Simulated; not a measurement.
According to HSE06 in a plane-wave PAW code, InAs in the zinc blende structure (F-43m) relaxes to a = 6.108 Å. As has 4 nearest neighbours from 2.64 Å (tetrahedral); In has 4 nearest neighbours from 2.64 Å (tetrahedral).

It is gapped at this level: 0.36 eV (direct). The valence maximum lies at Γ and the conduction minimum at Γ.

The bulk modulus is 58.3 GPa. Bader charges are As -0.85, In +0.85 e.

Measured, for comparison: gap (eV) 0.44 [E0, Γ; static lattice; as given in arXiv:2302.06325] against 0.36 (no spin–orbit coupling); a (Å) 6.047 [static lattice; 0 K; as given in Daniel Mejia-Rodriguez, S. B. Trickey, Physical review. B. (2018), arXiv:1807.09216] against 6.108; B₀ (GPa) 58.6 [static lattice; 0 K; as given in Daniel Mejia-Rodriguez, S. B. Trickey, Physical review. B. (2018), arXiv:1807.09216] against 58.3. The calculation is for a static lattice.

The cell was relaxed with HSE06 under the symmetry of its start. The hybrid was solved on a coarse mesh, the path and, where they were found, the r²SCAN edge points; its band edges are the extreme levels among these. Scalar-relativistic: spin–orbit coupling is off unless named, which matters more the heavier the elements.

Potentials: the later of the program's two PAW sets.
